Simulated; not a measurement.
NaH (rock salt, space group No. 225), PBE (plane waves, PAW), all energies at zero smearing, with the estimated change up to a 700 eV cutoff added, with one set of potentials and settings (totals compare only within such a set). Cell of 2 atoms (1 Na, 1 H): -1502.683 eV.

```
element                reference phase  E (eV/atom)
-------  -----------------------------  -----------
Na       P6_3/mmc, 2 atoms in the cell   -1486.4171
H            Cmce, 4 atoms in the cell     -15.8838
```

Formation energy per atom, worked out: (-1502.683 − 1×(-1486.4171) − 1×(-15.8838))/2 = -0.191 eV/atom (-18 kJ per mol of atoms), at 0 K, without zero-point energy or fitted corrections.

Measured, for comparison: ΔH_f (eV/atom) -0.29 [room temperature; 298 K; as given in Amanda Wang, Ryan Kingsbury, Matthew McDermott et al., Scientific Reports (2021), doi:10.1038/s41598-021-94550-5] against -0.19. The calculation is for a static lattice.

Space group Fm-3m (rock salt). The PBE relaxation kept the symmetry of its start. The references are the lowest solids computed at this level, not always the standard phases (solids in place of the gases).

Potentials: the later of the program's two PAW sets.
